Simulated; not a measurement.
Results of LDA (PAW) for rock-salt KCl.

Total energies, extrapolated to zero smearing (they compare only within this program, potentials and cutoff; free atoms with spin allowed, lowest state found):

```json
[
 {"system": "rock-salt KCl, relaxed", "energy (eV/atom)": "-1272.1461"},
 {"system": "free K atom", "energy (eV/atom)": "-1495.2359"},
 {"system": "free Cl atom", "energy (eV/atom)": "-1041.9904"}
]
```

Work out the cohesive energy per atom.

E_coh = [1 × (-1495.2359) + 1 × (-1041.9904)]/2 − (-1272.1461) = 3.53 eV/atom. The reference value is 3.37 ± 0.007 eV/atom (measured, zero-point energy (Debye estimate) added; relative to neutral atoms; as tabulated in Doll and Stoll (1997), arXiv:cond-mat/9707218), a difference of +0.16 eV/atom.

The PAW data were made under PBE.
